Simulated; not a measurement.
**The cluster Si4H7−: a short trajectory**

What does the cluster Si4H7− do in its first 30 fs with a Langevin thermostat, with the temperature set to 500 K?

The runs use an electronic-structure code, Gaussian basis; revPBE/6-31G* with D3(BJ) with three-body dispersion.

## Step 1: Structure used throughout

The structure was relaxed beforehand with B3LYP-D4/def2-SVPD.

11 atoms, charge -1, spin multiplicity 1.

Atoms are counted from 1 here; the program's logs count them from 0.

Bond lengths: Si1–Si3 2.368 Å, Si1–Si4 2.368 Å, Si1–H5 1.507 Å, Si1–H9 1.504 Å, Si2–Si3 2.413 Å, Si2–Si4 2.414 Å, Si2–H6 1.533 Å, Si3–H7 1.512 Å, Si3–H10 1.511 Å, Si4–H8 1.511 Å, Si4–H11 1.512 Å. Angles: Si3–Si1–Si4 82.7°, Si3–Si1–H5 122.1°, Si3–Si1–H9 111.9°, Si4–Si1–H5 122.1°, Si4–Si1–H9 112.0°, H5–Si1–H9 105.1°, Si3–Si2–Si4 80.8°, Si3–Si2–H6 99.1°, Si4–Si2–H6 99.0°, Si1–Si3–Si2 89.9°, Si1–Si3–H7 106.1°, Si1–Si3–H10 116.3°, Si2–Si3–H7 120.5°, Si2–Si3–H10 120.1°, H7–Si3–H10 103.3°, Si1–Si4–Si2 89.8°, Si1–Si4–H8 116.2°, Si1–Si4–H11 106.2° and more.

## Step 2: Dynamics

File in.yaml:

```yaml
crystal:
  periodic: [false, false, false]
  atoms:
    - {symbol: Si, position_ang: [1.282246, 0.271069, 0.703059]}
    - {symbol: Si, position_ang: [-1.981208, -0.488479, 0.287527]}
    - {symbol: Si, position_ang: [-0.612135, 1.466603, -0.063889]}
    - {symbol: Si, position_ang: [0.115926, -1.571066, -0.221701]}
    - {symbol: H, position_ang: [2.682563, 0.629236, 0.274915]}
    - {symbol: H, position_ang: [-2.637774, -0.576154, -1.095349]}
    - {symbol: H, position_ang: [-0.278561, 1.928327, -1.464513]}
    - {symbol: H, position_ang: [0.432539, -2.926171, 0.367244]}
    - {symbol: H, position_ang: [1.335280, 0.206823, 2.204623]}
    - {symbol: H, position_ang: [-0.928546, 2.754336, 0.660491]}
    - {symbol: H, position_ang: [0.589670, -1.694515, -1.652399]}
basis:
  gaussian: {orbitals: "6-31G*"}
total_charge: -1
hamiltonian: {xc: {name: revPBE}, dispersion: d3bjatm}
md: {timestep: 2 fs, n_steps: 15, ensemble: nvt_langevin, temperature: 500, initial_velocities: maxwell_boltzmann, friction: 0.01, seed: 504}
scf: {omitted_lower_state_checks: [starts]}
```

On the command line:

```console
$ dft run in.yaml --threads 4 --pin off --events-out ev --progress --plain --max-ram 3916MiB
```

Standard output:

```text
Functional definition: revPBE
  name "revPBE"
  cite "Zhang & Yang, Phys. Rev. Lett. 80, 890 (1998) doi:10.1103/PhysRevLett.80.890"
  cite "Perdew, Burke & Ernzerhof, Phys. Rev. Lett. 77, 3865 (1996) doi:10.1103/PhysRevLett.77.3865"
  parameter kappa = 1.245
  parameter beta = 0.06672455060314922
  exchange = pbe_x(kappa = kappa, mu = beta*pi^2/3)
  correlation = pbe_c(beta = beta)
these checks for a lower state are left out or cut short: starts
1128 factors; their error is unknown
mean field evaluation 1: about -31615.8666 eV, gradient 1.4e1 eV
mean field evaluation 2: about -31615.8767 eV, gradient 1.4e1 eV
mean field evaluation 4: about -31616.8438 eV, gradient 7.8e-1 eV
mean field evaluation 8: about -31616.7127 eV, gradient 2.0e-2 eV
mean field -31616.71268853 eV, -1161.8927607260 hartree, gradient 5.1e-5 eV, S^2 0.000000; 0 other end points of the search recorded, 0 dependent functions left out
the calculation of the forces begins
reference -31616.71274465 eV, -1161.8927627884 hartree; 32, 32 occupied and 58, 58 virtual orbitals, 1128 factors
md step     0: t =     0.00 fs  T =   454.5 K  F+E_penalty+E_count = -31617.51689337 eV  E_kin = 0.646300 eV  (25 SCF iters)
these checks for a lower state are left out or cut short: starts, cluster_reference, orbital_swaps, neighbouring_geometries, increment
1128 factors; their error is unknown
mean field evaluation 16: about -31616.6719 eV, gradient 2.9e0 eV
mean field -31616.58603874 eV, -1161.8881064322 hartree, gradient 9.2e-6 eV, S^2 0.000000; 0 other end points of the search recorded, 0 dependent functions left out
the calculation of the forces begins
reference -31616.58609480 eV, -1161.8881084922 hartree; 32, 32 occupied and 58, 58 virtual orbitals, 1128 factors
md step     1: t =     2.00 fs  T =   398.1 K  F+E_penalty+E_count = -31617.38965223 eV  E_kin = 0.565996 eV  (28 SCF iters, 3 dispersion substeps)
these checks for a lower state are left out or cut short: starts, cluster_reference, orbital_swaps, neighbouring_geometries, increment
1128 factors; their error is unknown
mean field -31616.43254075 eV, -1161.8824654847 hartree, gradient 6.3e-6 eV, S^2 0.000000; 0 other end points of the search recorded, 0 dependent functions left out
the calculation of the forces begins
reference -31616.43259660 eV, -1161.8824675372 hartree; 32, 32 occupied and 58, 58 virtual orbitals, 1128 factors
md step     2: t =     4.00 fs  T =   315.1 K  F+E_penalty+E_count = -31617.23784232 eV  E_kin = 0.448045 eV  (29 SCF iters, 3 dispersion substeps)
these checks for a lower state are left out or cut short: starts, cluster_reference, orbital_swaps, neighbouring_geometries, increment
1128 factors; their error is unknown
mean field evaluation 32: about -31616.4056 eV, gradient 1.0e-1 eV
mean field -31616.40559440 eV, -1161.8814752247 hartree, gradient 6.5e-6 eV, S^2 0.000000; 0 other end points of the search recorded, 0 dependent functions left out
the calculation of the forces begins
reference -31616.40565002 eV, -1161.8814772690 hartree; 32, 32 occupied and 58, 58 virtual orbitals, 1128 factors
md step     3: t =     6.00 fs  T =   251.2 K  F+E_penalty+E_count = -31617.21009149 eV  E_kin = 0.357115 eV  (30 SCF iters, 3 dispersion substeps)
these checks for a lower state are left out or cut short: starts, cluster_reference, orbital_swaps, neighbouring_geometries, increment
1128 factors; their error is unknown
mean field -31616.43798294 eV, -1161.8826654816 hartree, gradient 6.9e-6 eV, S^2 0.000000; 0 other end points of the search recorded, 0 dependent functions left out
the calculation of the forces begins
reference -31616.43803863 eV, -1161.8826675283 hartree; 32, 32 occupied and 58, 58 virtual orbitals, 1128 factors
md step     4: t =     8.00 fs  T =   337.1 K  F+E_penalty+E_count = -31617.23970704 eV  E_kin = 0.479334 eV  (29 SCF iters, 3 dispersion substeps)
these checks for a lower state are left out or cut short: starts, cluster_reference, orbital_swaps, neighbouring_geometries, increment
1128 factors; their error is unknown
mean field -31616.41162939 eV, -1161.8816970066 hartree, gradient 7.4e-6 eV, S^2 0.000000; 0 other end points of the search recorded, 0 dependent functions left out
the calculation of the forces begins
reference -31616.41168543 eV, -1161.8816990659 hartree; 32, 32 occupied and 58, 58 virtual orbitals, 1128 factors
md step     5: t =    10.00 fs  T =   301.3 K  F+E_penalty+E_count = -31617.21517764 eV  E_kin = 0.428461 eV  (29 SCF iters, 3 dispersion substeps)
these checks for a lower state are left out or cut short: starts, cluster_reference, orbital_swaps, neighbouring_geometries, increment
1128 factors; their error is unknown
mean field -31616.30785241 eV, -1161.8778832727 hartree, gradient 8.2e-6 eV, S^2 0.000000; 0 other end points of the search recorded, 0 dependent functions left out
the calculation of the forces begins
reference -31616.30790852 eV, -1161.8778853348 hartree; 32, 32 occupied and 58, 58 virtual orbitals, 1128 factors
md step     6: t =    12.00 fs  T =   245.2 K  F+E_penalty+E_count = -31617.11588578 eV  E_kin = 0.348687 eV  (28 SCF iters, 3 dispersion substeps)
these checks for a lower state are left out or cut short: starts, cluster_reference, orbital_swaps, neighbouring_geometries, increment
1128 factors; their error is unknown
mean field evaluation 64: about -31616.3211 eV, gradient 7.6e-6 eV
mean field -31616.32111981 eV, -1161.8783708408 hartree, gradient 7.6e-6 eV, S^2 0.000000; 0 other end points of the search recorded, 0 dependent functions left out
the calculation of the forces begins
reference -31616.32117574 eV, -1161.8783728964 hartree; 32, 32 occupied and 58, 58 virtual orbitals, 1128 factors
md step     7: t =    14.00 fs  T =   294.7 K  F+E_penalty+E_count = -31617.13169237 eV  E_kin = 0.419052 eV  (28 SCF iters, 3 dispersion substeps)
these checks for a lower state are left out or cut short: starts, cluster_reference, orbital_swaps, neighbouring_geometries, increment
1128 factors; their error is unknown
mean field -31616.50046385 eV, -1161.8849616129 hartree, gradient 7.0e-6 eV, S^2 0.000000; 0 other end points of the search recorded, 0 dependent functions left out
the calculation of the forces begins
reference -31616.50051948 eV, -1161.8849636571 hartree; 32, 32 occupied and 58, 58 virtual orbitals, 1128 factors
md step     8: t =    16.00 fs  T =   357.7 K  F+E_penalty+E_count = -31617.31083264 eV  E_kin = 0.508623 eV  (30 SCF iters, 3 dispersion substeps)
these checks for a lower state are left out or cut short: starts, cluster_reference, orbital_swaps, neighbouring_geometries, increment
1128 factors; their error is unknown
mean field -31616.52022698 eV, -1161.8856878942 hartree, gradient 6.9e-6 eV, S^2 0.000000; 0 other end points of the search recorded, 0 dependent functions left out
the calculation of the forces begins
reference -31616.52028218 eV, -1161.8856899229 hartree; 32, 32 occupied and 58, 58 virtual orbitals, 1128 factors
md step     9: t =    18.00 fs  T =   389.3 K  F+E_penalty+E_count = -31617.32943397 eV  E_kin = 0.553545 eV  (29 SCF iters, 3 dispersion substeps)
these checks for a lower state are left out or cut short: starts, cluster_reference, orbital_swaps, neighbouring_geometries, increment
1128 factors; their error is unknown
mean field -31616.42953407 eV, -1161.8823549914 hartree, gradient 6.9e-6 eV, S^2 0.000000; 0 other end points of the search recorded, 0 dependent functions left out
the calculation of the forces begins
reference -31616.42958878 eV, -1161.8823570021 hartree; 32, 32 occupied and 58, 58 virtual orbitals, 1128 factors
md step    10: t =    20.00 fs  T =   352.7 K  F+E_penalty+E_count = -31617.23766085 eV  E_kin = 0.501435 eV  (29 SCF iters, 3 dispersion substeps)
these checks for a lower state are left out or cut short: starts, cluster_reference, orbital_swaps, neighbouring_geometries, increment
1128 factors; their error is unknown
mean field -31616.41385723 eV, -1161.8817788780 hartree, gradient 7.3e-6 eV, S^2 0.000000; 0 other end points of the search recorded, 0 dependent functions left out
the calculation of the forces begins
reference -31616.41391154 eV, -1161.8817808742 hartree; 32, 32 occupied and 58, 58 virtual orbitals, 1128 factors
md step    11: t =    22.00 fs  T =   339.9 K  F+E_penalty+E_count = -31617.22015719 eV  E_kin = 0.483235 eV  (29 SCF iters, 3 dispersion substeps)
these checks for a lower state are left out or cut short: starts, cluster_reference, orbital_swaps, neighbouring_geometries, increment
1128 factors; their error is unknown
mean field evaluation 96: about -31616.4373 eV, gradient 3.5e-5 eV
mean field -31616.43733988 eV, -1161.8826418497 hartree, gradient 7.1e-6 eV, S^2 0.000000; 0 other end points of the search recorded, 0 dependent functions left out
the calculation of the forces begins
reference -31616.43739399 eV, -1161.8826438381 hartree; 32, 32 occupied and 58, 58 virtual orbitals, 1128 factors
md step    12: t =    24.00 fs  T =   398.4 K  F+E_penalty+E_count = -31617.24037509 eV  E_kin = 0.566403 eV  (29 SCF iters, 3 dispersion substeps)
these checks for a lower state are left out or cut short: starts, cluster_reference, orbital_swaps, neighbouring_geometries, increment
1128 factors; their error is unknown
mean field -31616.41486921 eV, -1161.8818160679 hartree, gradient 7.2e-6 eV, S^2 0.000000; 0 other end points of the search recorded, 0 dependent functions left out
the calculation of the forces begins
reference -31616.41492334 eV, -1161.8818180570 hartree; 32, 32 occupied and 58, 58 virtual orbitals, 1128 factors
md step    13: t =    26.00 fs  T =   411.1 K  F+E_penalty+E_count = -31617.21717526 eV  E_kin = 0.584586 eV  (29 SCF iters, 3 dispersion substeps)
these checks for a lower state are left out or cut short: starts, cluster_reference, orbital_swaps, neighbouring_geometries, increment
1128 factors; their error is unknown
mean field -31616.31163240 eV, -1161.8780221848 hartree, gradient 6.6e-6 eV, S^2 0.000000; 0 other end points of the search recorded, 0 dependent functions left out
the calculation of the forces begins
reference -31616.31168661 eV, -1161.8780241772 hartree; 32, 32 occupied and 58, 58 virtual orbitals, 1128 factors
md step    14: t =    28.00 fs  T =   375.7 K  F+E_penalty+E_count = -31617.11495239 eV  E_kin = 0.534235 eV  (29 SCF iters, 3 dispersion substeps)
these checks for a lower state are left out or cut short: starts, cluster_reference, orbital_swaps, neighbouring_geometries, increment
1128 factors; their error is unknown
mean field -31616.23453286 eV, -1161.8751888290 hartree, gradient 6.9e-6 eV, S^2 0.000000; 0 other end points of the search recorded, 0 dependent functions left out
the calculation of the forces begins
reference -31616.23458721 eV, -1161.8751908265 hartree; 32, 32 occupied and 58, 58 virtual orbitals, 1128 factors
these checks for a lower state are left out or cut short: starts
1128 factors; their error is unknown
mean field -31616.23453286 eV, -1161.8751888290 hartree, gradient 6.9e-6 eV, S^2 0.000000; 0 other end points of the search recorded, 0 dependent functions left out
the calculation of the forces begins
reference -31616.23458721 eV, -1161.8751908265 hartree; 32, 32 occupied and 58, 58 virtual orbitals, 1128 factors
md step    15: t =    30.00 fs  T =   348.2 K  F+E_penalty+E_count = -31617.03780179 eV  E_kin = 0.495026 eV  (13 SCF iters, 3 dispersion substeps)
Total energy: -31617.03785614 eV, -1161.9047104153 hartree
Atom 0 at     1.266629     0.273277     0.806742 Å, force     0.144560    -0.253716    -0.008286 eV/Å
Atom 1 at    -1.951056    -0.599416     0.089310 Å, force    -0.627273    -0.349648    -0.442634 eV/Å
Atom 2 at    -0.682014     1.370458     0.070497 Å, force     0.426693     1.366403    -0.627749 eV/Å
Atom 3 at     0.176914    -1.526266    -0.344179 Å, force    -0.848429     0.026076     3.073097 eV/Å
Atom 4 at     2.597193     0.737992     0.294829 Å, force     0.214296     0.196991    -0.494715 eV/Å
Atom 5 at    -2.521062    -0.720146    -1.390352 Å, force     0.115066     0.229333     0.478700 eV/Å
Atom 6 at    -0.130417     2.170052    -1.168214 Å, force    -0.101534    -0.622739     0.095994 eV/Å
Atom 7 at     0.384667    -2.871987     0.370689 Å, force     0.212208     0.036418    -0.491670 eV/Å
Atom 8 at     1.751888     0.124144     2.224959 Å, force    -0.423689    -0.144449     0.393139 eV/Å
Atom 9 at    -1.092699     2.689548     0.721827 Å, force    -0.235214    -0.185579     0.419614 eV/Å
Atom 10 at     0.751831    -1.485244    -1.611223 Å, force     1.123315    -0.299089    -2.395490 eV/Å
Dipole moment:     0.455681    -0.005372    -0.072940 e Å
Checks for a lower state left out: starts
```

Wall time 18 s (4 threads of Arm Neoverse V2, shared host).

## Step 3: Frames and traces

Step by step, with energies from the first frame:

```csv
time (fs),T (K),potential (meV),Si4–H11 (Å)
0.0,455,0.0,1.512
2.0,398,127.2,1.621
4.0,315,279.1,1.684
6.0,251,306.8,1.688
8.0,337,277.2,1.636
10.0,301,301.7,1.542
12.0,245,401.0,1.449
14.0,295,385.2,1.416
16.0,358,206.1,1.473
18.0,389,187.5,1.566
20.0,353,279.2,1.646
22.0,340,296.7,1.676
24.0,398,276.5,1.639
26.0,411,299.7,1.545
28.0,376,401.9,1.439
30.0,348,479.1,1.392
```

Positions (Å) and forces (eV/Å) at 30.0 fs:

```xyz
11

Si    1.267    0.273    0.807    0.145   -0.254   -0.008
Si   -1.951   -0.599    0.089   -0.627   -0.350   -0.443
Si   -0.682    1.370    0.070    0.427    1.366   -0.628
Si    0.177   -1.526   -0.344   -0.848    0.026    3.073
H     2.597    0.738    0.295    0.214    0.197   -0.495
H    -2.521   -0.720   -1.390    0.115    0.229    0.479
H    -0.130    2.170   -1.168   -0.102   -0.623    0.096
H     0.385   -2.872    0.371    0.212    0.036   -0.492
H     1.752    0.124    2.225   -0.424   -0.144    0.393
H    -1.093    2.690    0.722   -0.235   -0.186    0.420
H     0.752   -1.485   -1.611    1.123   -0.299   -2.395
```

## Step 4: Results

| quantity | value |
| --- | --- |
| length | 15 steps of 2.0 fs |
| temperature, first and last frame | 455, 348 K |
| temperature, second half | mean 372 K, from 340 to 411 K |
| swing of the potential | 479 meV |
| range of Si4–H11 | 1.392 to 1.688 Å |

In words: From 455 K at the start the temperature swings between 245 and 455 K: with 11 atoms it has no steady value yet; energy flows between kinetic and potential parts, and any thermostat adds or takes heat. Si4–H11 swings most, by 0.30 Å; no bond breaks. A run of 30 fs gives no averages.
